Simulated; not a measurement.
# SiNF (quintet): correlated methods under varied settings

What do other methods and options give for SiNF (quintet) at this geometry, and how long do they take?

Method: the settings change from run to run; program: unnamed code, Gaussian basis.

33 further runs of the same task are left out: 5 for a known fault of the program, 13 that didn't finish, 15 set aside as unsound or not needed.

**1. The geometry**

The geometry is a PBE0/def2-TZVP stationary point (not a proven minimum) of the parent state, kept for this charge and spin.

3 atoms, charge 0, spin multiplicity 5.

Atoms are counted from 1 here; the program's logs count them from 0.

Bond lengths: F1–Si3 1.593 Å, N2–Si3 1.670 Å. Angles: F1–Si3–N2 114.3°.

**2. CCSD on UHF/cc-pVDZ**

The input, in.yaml:

```yaml
crystal:
  periodic: [false, false, false]
  atoms:
    - {symbol: F, position_ang: [0.000000, 0.363379, 1.250957]}
    - {symbol: N, position_ang: [0.000000, 0.458595, -1.488424]}
    - {symbol: Si, position_ang: [0.000000, -0.474516, -0.103907]}
basis:
  gaussian: {orbitals: cc-pVDZ, point_charges: [{charge: 0.50, position_ang: [4.266, -0.031, 0.940]}]}
magnetization: {spin_polarized: true, initial_magnetization: 4}
correlation: {method: ccsd, electrons: outside_noble_gas, diis_vectors: 12}
```

The run is started by

```bash
dft run in.yaml --threads 1 --pin off --events-out ev --progress --plain --max-ram 2393MiB
```

Output (excerpt; [...] marks lines left out):

```text
Functional definition: HF
  name "HF"
  cite "Fock, Z. Phys. 61, 126 (1930) doi:10.1007/BF01340294"
  parent pbe
[...]
450 factors; integrals over basis functions are off by at most 7.0e-4 eV
[...]
mean field -12046.40914697 eV, -442.6973708018 hartree, gradient 5.8e-6 eV, S^2 6.013307; 2 other end points of the search recorded, 0 dependent functions left out
determinant -12046.40914697 eV, -442.6973708018 hartree, with singles and doubles -12056.08219010 eV, -443.0528485802 hartree
determinant -12044.43093136 eV, -442.6246727189 hartree, with singles and doubles -12054.04901055 eV, -442.9781306100 hartree
7 core orbitals not correlated: weight in the atoms' cores, before any rotation towards them, 1.000 or more for the frozen orbitals, at most 0.000 for the correlated occupied ones
reference -12046.40914697 eV, -442.6973708018 hartree; 10, 6 occupied and 29, 33 virtual orbitals, 450 factors
second order -8.98447704 eV of doubles, -0.00000000 eV of singles
cycle   1  -9.67508056 eV  change   -2.0e-3 eV  update   2.7e-3
[...]
cycle   9  -9.67733851 eV  change   -8.0e-6 eV  update   1.4e-5
Total energy: -12056.08648548 eV, -443.0530064324 hartree
```

Wall time 2.9 s (1 thread of Arm Neoverse V1, shared host).

From the report: ⟨S²⟩ of the determinant 6.013 (pure quintet: 6.00); correlation -9.6773 eV; T1 0.023; largest double amplitude 0.04.

**3. BCCD on ROHF/6-31G**

The input, in.yaml:

```yaml
crystal:
  periodic: [false, false, false]
  atoms:
    - {symbol: F, position_ang: [0.000000, 0.363379, 1.250957]}
    - {symbol: N, position_ang: [0.000000, 0.458595, -1.488424]}
    - {symbol: Si, position_ang: [0.000000, -0.474516, -0.103907]}
basis:
  gaussian: {orbitals: 6-31G}
magnetization: {spin_polarized: false, initial_magnetization: 4}
correlation: {method: bccd, electrons: outside_noble_gas, diis_vectors: 2}
accuracy: high
```

The command is unchanged.

Output (excerpt; [...] marks lines left out):

```text
Functional definition: HF
  name "HF"
  cite "Fock, Z. Phys. 61, 126 (1930) doi:10.1007/BF01340294"
  parent pbe
[...]
665 factors; integrals over basis functions are off by at most 3.0e-9 eV
[...]
mean field -12043.13052663 eV, -442.5768837266 hartree, gradient 4.4e-8 eV, S^2 6.000000; 2 other end points of the search recorded, 0 dependent functions left out
determinant -12043.13052663 eV, -442.5768837266 hartree, with singles and doubles -12049.02002066 eV, -442.7933186400 hartree
determinant -12041.29724736 eV, -442.5095119560 hartree, with singles and doubles -12047.17712388 eV, -442.7255934327 hartree
determinant -12041.21659221 eV, -442.5065479340 hartree, with singles and doubles -12047.07014439 eV, -442.7216620088 hartree
7 core orbitals not correlated: weight in the atoms' cores, before any rotation towards them, 1.000 or more for the frozen orbitals, at most 0.000 for the correlated occupied ones
reference -12043.13052663 eV, -442.5768837266 hartree; 10, 6 occupied and 14, 18 virtual orbitals, 665 factors
second order -5.41840770 eV of doubles, -0.07550276 eV of singles
cycle   1  -5.87129700 eV  change    1.8e-2 eV  update   1.3e-2
[...]
cycle  50  -5.86661228 eV  change   8.7e-10 eV  update   1.5e-9
Total energy: -12048.99713891 eV, -442.7924777512 hartree
```

It took 2.6 s on 1 thread of Arm Neoverse V1, shared host.

From the report: correlation -5.8666 eV; largest double amplitude 0.04.

**4. CCSD/cc-pVDZ**

Changes to in.yaml since step 3:

```diff
@@ -7,5 +7,5 @@
 basis:
-  gaussian: {orbitals: 6-31G}
+  gaussian: {orbitals: cc-pVDZ}
 magnetization: {spin_polarized: false, initial_magnetization: 4}
-correlation: {method: bccd, electrons: outside_noble_gas, diis_vectors: 2}
-accuracy: high
+hamiltonian: {xc: {name: PBE}}
+correlation: {method: ccsd, electrons: outside_noble_gas}
```

The command is unchanged.

Output (excerpt; [...] marks lines left out):

```text
Functional definition: PBE
  name "PBE"
  cite "Perdew, Burke & Ernzerhof, Phys. Rev. Lett. 77, 3865 (1996) doi:10.1103/PhysRevLett.77.3865"
  parent pbe
[...]
450 factors; integrals over basis functions are off by at most 6.4e-4 eV
[...]
mean field -12069.94803087 eV, -443.5624088297 hartree, gradient 2.9e-6 eV, S^2 6.000000; 0 other end points of the search recorded, 0 dependent functions left out
[...]
7 core orbitals not correlated: weight in the atoms' cores, before any rotation towards them, 1.000 or more for the frozen orbitals, at most 0.000 for the correlated occupied ones
reference -12045.18825388 eV, -442.6525038083 hartree; 10, 6 occupied and 29, 33 virtual orbitals, 450 factors
second order -9.88257386 eV of doubles, -0.77574120 eV of singles
cycle   1  -10.24564334 eV  change    3.9e-1 eV  update   1.1e-1
[...]
cycle  13  -10.71229455 eV  change   -2.0e-5 eV  update   1.5e-5
Total energy: -12055.90054843 eV, -443.0461733719 hartree
```

Wall time 2.1 s (1 thread of Arm Neoverse V1, shared host).

From the report: correlation -10.7123 eV; T1 0.028; largest double amplitude 0.04. The orbitals are Kohn-Sham ones, so correlation energy and T1 don't compare with those on Hartree-Fock orbitals.

**5. BCCD(T) on ROHF/def2-SVP**

Changes to in.yaml since step 4:

```diff
@@ -7,5 +7,5 @@
 basis:
-  gaussian: {orbitals: cc-pVDZ}
+  gaussian: {orbitals: def2-SVP}
 magnetization: {spin_polarized: false, initial_magnetization: 4}
-hamiltonian: {xc: {name: PBE}}
-correlation: {method: ccsd, electrons: outside_noble_gas}
+correlation: {method: bccd_t, electrons: valence}
+output: {forces: true}
```

The command is unchanged.

Output (excerpt; [...] marks lines left out):

```text
Functional definition: HF
  name "HF"
  cite "Fock, Z. Phys. 61, 126 (1930) doi:10.1007/BF01340294"
  parent pbe
[...]
434 factors; integrals over basis functions are off by at most 6.7e-4 eV
[...]
mean field -12040.07530665 eV, -442.4646064633 hartree, gradient 3.0e-6 eV, S^2 6.000000; 3 other end points of the search recorded, 0 dependent functions left out
determinant -12040.07530665 eV, -442.4646064633 hartree, with singles and doubles -12049.84258075 eV, -442.8235471658 hartree
determinant -12038.23373342 eV, -442.3969298954 hartree, with singles and doubles -12047.92439705 eV, -442.7530552152 hartree
determinant -12038.16319432 eV, -442.3943376312 hartree, with singles and doubles -12047.85930123 eV, -442.7506629878 hartree
7 core orbitals not correlated: weight in the atoms' cores, before any rotation towards them, 1.000 or more for the frozen orbitals, at most 0.000 for the correlated occupied ones
reference -12040.07530665 eV, -442.4646064633 hartree; 10, 6 occupied and 29, 33 virtual orbitals, 434 factors
second order -8.98144025 eV of doubles, -0.12029595 eV of singles
cycle   1  -9.75023868 eV  change    1.7e-2 eV  update   1.3e-2
[...]
cycle  15  -9.74875494 eV  change    3.5e-7 eV  update   5.1e-7
perturbative correction -0.21307716 eV, -0.0078304413 hartree
[...]
Total energy: -12050.03713875 eV, -442.8306970405 hartree
Atom 0 at     0.000000     0.363379     1.250957 Å, force     0.000000     1.075892     1.361846 eV/Å
Atom 1 at     0.000000     0.458595    -1.488424 Å, force     0.000000     3.791322    -5.286130 eV/Å
Atom 2 at     0.000000    -0.474516    -0.103907 Å, force     0.000000    -4.867214     3.924284 eV/Å
Dipole moment:     0.000000    -0.250768    -0.129169 e Å
```

It took 8 s on 1 thread of Arm Neoverse V1, shared host.

From the report: correlation -9.9618 eV; largest double amplitude 0.04.

**6. MP2 on ROHF/cc-pVDZ**

Changes to in.yaml since step 5:

```diff
@@ -7,5 +7,5 @@
 basis:
-  gaussian: {orbitals: def2-SVP}
+  gaussian: {orbitals: cc-pVDZ}
 magnetization: {spin_polarized: false, initial_magnetization: 4}
-correlation: {method: bccd_t, electrons: valence}
-output: {forces: true}
+correlation: {method: mp2, electrons: all}
+scf: {lower_state_search: off}
```

The command is unchanged.

Output (excerpt; [...] marks lines left out):

```text
Functional definition: HF
  name "HF"
  cite "Fock, Z. Phys. 61, 126 (1930) doi:10.1007/BF01340294"
  parent pbe
[...]
450 factors; integrals over basis functions are off by at most 6.4e-4 eV
[...]
mean field -12046.20297977 eV, -442.6897942969 hartree, gradient 1.8e-6 eV, S^2 6.000000; 0 other end points of the search recorded, 0 dependent functions left out
reference -12046.20297977 eV, -442.6897942969 hartree; 17, 13 occupied and 29, 33 virtual orbitals, 450 factors
second order -9.33651524 eV of doubles, -0.12084183 eV of singles
Total energy: -12055.66033684 eV, -443.0373457589 hartree
Checks for a lower state left out: stability, starts, cluster_reference, orbital_swaps, neighbouring_geometries, increment
```

It took 0.3 s on 1 thread of Arm Neoverse V1, shared host.

**7. BCCD(T) on UHF/STO-3G**

The input, in.yaml:

```yaml
crystal:
  periodic: [false, false, false]
  atoms:
    - {symbol: F, position_ang: [0.000000, 0.363379, 1.250957]}
    - {symbol: N, position_ang: [0.000000, 0.458595, -1.488424]}
    - {symbol: Si, position_ang: [0.000000, -0.474516, -0.103907]}
basis:
  gaussian: {orbitals: STO-3G}
magnetization: {spin_polarized: true, initial_magnetization: 4}
correlation: {method: bccd_t, electrons: all}
scf: {lower_state_search: off}
output: {forces: true}
```

The command is unchanged.

Output (excerpt; [...] marks lines left out):

```text
Functional definition: HF
  name "HF"
  cite "Fock, Z. Phys. 61, 126 (1930) doi:10.1007/BF01340294"
  parent pbe
[...]
231 factors; integrals over basis functions are off by at most 2.4e-5 eV
[...]
mean field -11897.37184529 eV, -437.2203509861 hartree, gradient 2.6e-6 eV, S^2 6.012813; 0 other end points of the search recorded, 0 dependent functions left out
reference -11897.37184529 eV, -437.2203509861 hartree; 17, 13 occupied and 2, 6 virtual orbitals, 231 factors
second order -1.16416286 eV of doubles, -0.00000000 eV of singles
cycle   1  -1.35788061 eV  change   -1.9e-1 eV  update   7.2e-2
[...]
cycle  17  -1.55013889 eV  change    4.7e-7 eV  update   6.5e-7
perturbative correction -0.12932789 eV, -0.0047527124 hartree
[...]
Total energy: -11899.05131207 eV, -437.2820702521 hartree
Atom 0 at     0.000000     0.363379     1.250957 Å, force     0.000000     1.800493     2.209194 eV/Å
Atom 1 at     0.000000     0.458595    -1.488424 Å, force     0.000000     5.730987    -7.872905 eV/Å
Atom 2 at     0.000000    -0.474516    -0.103907 Å, force    -0.000000    -7.531480     5.663711 eV/Å
Dipole moment:     0.000000    -0.259530     0.048638 e Å
Checks for a lower state left out: starts, cluster_reference, orbital_swaps, neighbouring_geometries, increment
```

It took 1.4 s on 1 thread of Arm Neoverse V1, shared host.

From the report: ⟨S²⟩ of the determinant 6.013 (pure quintet: 6.00); correlation -1.6795 eV; largest double amplitude 0.04.

**8. CCSD on UHF/def2-mTZVP**

The input, in.yaml:

```yaml
crystal:
  periodic: [false, false, false]
  atoms:
    - {symbol: F, position_ang: [0.000000, 0.363379, 1.250957]}
    - {symbol: N, position_ang: [0.000000, 0.458595, -1.488424]}
    - {symbol: Si, position_ang: [0.000000, -0.474516, -0.103907]}
basis:
  gaussian: {orbitals: def2-mTZVP}
magnetization: {spin_polarized: true, initial_magnetization: 4}
correlation: {method: ccsd, electrons: outside_noble_gas, diis_vectors: 1}
accuracy: high
scf: {omitted_lower_state_checks: [cluster_reference]}
```

Launched as before.

Output (excerpt; [...] marks lines left out):

```text
Functional definition: HF
  name "HF"
  cite "Fock, Z. Phys. 61, 126 (1930) doi:10.1007/BF01340294"
  parent pbe
[...]
1034 factors; integrals over basis functions are off by at most 3.6e-9 eV
[...]
mean field -12048.31411431 eV, -442.7673770601 hartree, gradient 2.5e-8 eV, S^2 6.014477; 0 other end points of the search recorded, 0 dependent functions left out
7 core orbitals not correlated: weight in the atoms' cores, before any rotation towards them, 1.000 or more for the frozen orbitals, at most 0.000 for the correlated occupied ones
reference -12048.31411431 eV, -442.7673770601 hartree; 10, 6 occupied and 43, 47 virtual orbitals, 1034 factors
second order -9.41549990 eV of doubles, -0.00000000 eV of singles
cycle   1  -9.63057784 eV  change   -2.2e-1 eV  update   8.3e-2
[...]
cycle  73  -9.99795958 eV  change   6.2e-10 eV  update   2.0e-9
Total energy: -12058.31207388 eV, -443.1347952977 hartree
Checks for a lower state left out: cluster_reference
```

Run time: 9 s. Hardware: 1 thread of Arm Neoverse V1, shared host; peak memory 0.25 GiB.

From the report: ⟨S²⟩ of the determinant 6.014 (pure quintet: 6.00); correlation -9.9980 eV; T1 0.021; largest double amplitude 0.03.

**9. BCCD(T) on UHF/cc-pVDZ**

The input, in.yaml:

```yaml
crystal:
  periodic: [false, false, false]
  atoms:
    - {symbol: F, position_ang: [0.000000, 0.363379, 1.250957]}
    - {symbol: N, position_ang: [0.000000, 0.458595, -1.488424]}
    - {symbol: Si, position_ang: [0.000000, -0.474516, -0.103907]}
basis:
  gaussian: {orbitals: cc-pVDZ}
magnetization: {spin_polarized: true, initial_magnetization: 4}
correlation: {method: bccd_t, electrons: valence, diis_vectors: 4}
```

Launched as before.

Output (excerpt; [...] marks lines left out):

```text
Functional definition: HF
  name "HF"
  cite "Fock, Z. Phys. 61, 126 (1930) doi:10.1007/BF01340294"
  parent pbe
[...]
450 factors; integrals over basis functions are off by at most 6.4e-4 eV
[...]
mean field -12046.39407994 eV, -442.6968170987 hartree, gradient 5.5e-6 eV, S^2 6.013112; 2 other end points of the search recorded, 0 dependent functions left out
determinant -12046.39407994 eV, -442.6968170987 hartree, with singles and doubles -12056.05547972 eV, -443.0518669917 hartree
determinant -12044.40176876 eV, -442.6236010133 hartree, with singles and doubles -12054.01538464 eV, -442.9768948803 hartree
determinant -12044.36306001 eV, -442.6221784928 hartree, with singles and doubles -12053.96309986 eV, -442.9749734503 hartree
7 core orbitals not correlated: weight in the atoms' cores, before any rotation towards them, 1.000 or more for the frozen orbitals, at most 0.000 for the correlated occupied ones
reference -12046.39407994 eV, -442.6968170987 hartree; 10, 6 occupied and 29, 33 virtual orbitals, 450 factors
second order -8.97528767 eV of doubles, -0.00000000 eV of singles
cycle   1  -9.63902581 eV  change    2.2e-2 eV  update   1.2e-2
[...]
cycle  13  -9.63987212 eV  change    1.4e-6 eV  update   1.5e-5
perturbative correction -0.22154564 eV, -0.0081416521 hartree
Total energy: -12056.25549770 eV, -443.0592175170 hartree
```

Run time: 3.4 s. Hardware: 1 thread of Arm Neoverse V1, shared host.

From the report: ⟨S²⟩ of the determinant 6.013 (pure quintet: 6.00); correlation -9.8614 eV; largest double amplitude 0.04.

**10. CCSD(T)/def2-SVP**

The input, in.yaml:

```yaml
crystal:
  periodic: [false, false, false]
  atoms:
    - {symbol: F, position_ang: [0.000000, 0.363379, 1.250957]}
    - {symbol: N, position_ang: [0.000000, 0.458595, -1.488424]}
    - {symbol: Si, position_ang: [0.000000, -0.474516, -0.103907]}
basis:
  gaussian: {orbitals: def2-SVP}
magnetization: {spin_polarized: false, initial_magnetization: 4}
hamiltonian: {xc: {name: PBE0}}
correlation: {method: ccsd_t, electrons: all}
output: {forces: true}
```

Same command.

Output (excerpt; [...] marks lines left out):

```text
Functional definition: PBE0
  name "PBE0"
  cite "Adamo & Barone, J. Chem. Phys. 110, 6158 (1999) doi:10.1063/1.478522"
  cite "Perdew, Burke & Ernzerhof, Phys. Rev. Lett. 77, 3865 (1996) doi:10.1103/PhysRevLett.77.3865"
  parent pbe
[...]
434 factors; integrals over basis functions are off by at most 6.7e-4 eV
[...]
mean field -12064.85830763 eV, -443.3753649506 hartree, gradient 4.8e-6 eV, S^2 6.000000; 0 other end points of the search recorded, 0 dependent functions left out
[...]
reference -12039.57143000 eV, -442.4460893377 hartree; 17, 13 occupied and 29, 33 virtual orbitals, 434 factors
second order -9.88278233 eV of doubles, -0.49660560 eV of singles
cycle   1  -10.23635824 eV  change    1.3e-1 eV  update   9.2e-2
[...]
cycle  17  -10.57361166 eV  change   -1.2e-7 eV  update   6.9e-7
perturbative correction -0.23495794 eV, -0.0086345451 hartree
[...]
Total energy: -12050.37999959 eV, -442.8432969442 hartree
Atom 0 at     0.000000     0.363379     1.250957 Å, force     0.000000     1.053214     1.320697 eV/Å
Atom 1 at     0.000000     0.458595    -1.488424 Å, force     0.000000     3.762436    -5.239248 eV/Å
Atom 2 at     0.000000    -0.474516    -0.103907 Å, force    -0.000000    -4.815650     3.918550 eV/Å
Dipole moment:     0.000000    -0.249797    -0.129305 e Å
```

It took 25 s on 1 thread of Arm Neoverse V1, shared host; peak memory 0.25 GiB.

From the report: correlation -10.8086 eV; T1 0.012; largest double amplitude 0.04. The orbitals are Kohn-Sham ones, so correlation energy and T1 don't compare with those on Hartree-Fock orbitals.

**11. The runs in one table**

Where basis and cores are those of an earlier UCCSDT(Q)/cc-pVDZ run (-12056.2999 eV), and the state is the same kind, the miss against it is given.

| level | correlated | functions | energy (eV) | from UCCSDT(Q) (meV) | time |
| --- | --- | --- | --- | --- | --- |
| CCSD on UHF/cc-pVDZ (beside a point charge) | outside noble gas | 46 | -12056.0865 |  | 2.9 s |
| BCCD on ROHF/6-31G | outside noble gas | 31 | -12048.9971 |  | 2.6 s |
| CCSD/cc-pVDZ (on PBE orbitals) | outside noble gas | 46 | -12055.9005 | 399.4 | 2.1 s |
| BCCD(T) on ROHF/def2-SVP | valence | 46 | -12050.0371 |  | 8 s |
| MP2 on ROHF/cc-pVDZ | all | 46 | -12055.6603 |  | 0.3 s |
| BCCD(T) on UHF/STO-3G | all | 19 | -11899.0513 |  | 1.4 s |
| CCSD on UHF/def2-mTZVP | outside noble gas | 60 | -12058.3121 |  | 9 s |
| BCCD(T) on UHF/cc-pVDZ | valence | 46 | -12056.2555 | 44.4 | 3.4 s |
| CCSD(T)/def2-SVP (on PBE0 orbitals) | all | 46 | -12050.3800 |  | 25 s |

**12. Results**

| quantity | value |
| --- | --- |
| runs | 9 |
| quickest | MP2 on ROHF/cc-pVDZ, 0.3 s |
| slowest | CCSD(T)/def2-SVP (on PBE0 orbitals), 25 s |

Total energies in different bases, with other cores or another treatment of relativity can't be set against each other. CCSD(T)/def2-SVP (on PBE0 orbitals) took 82 times as long as MP2 on ROHF/cc-pVDZ; the jobs differ in more than the method. Among the correlated runs with a miss given, it spans +44 to +399 meV. Cores frozen from Kohn-Sham orbitals shift the total energy.
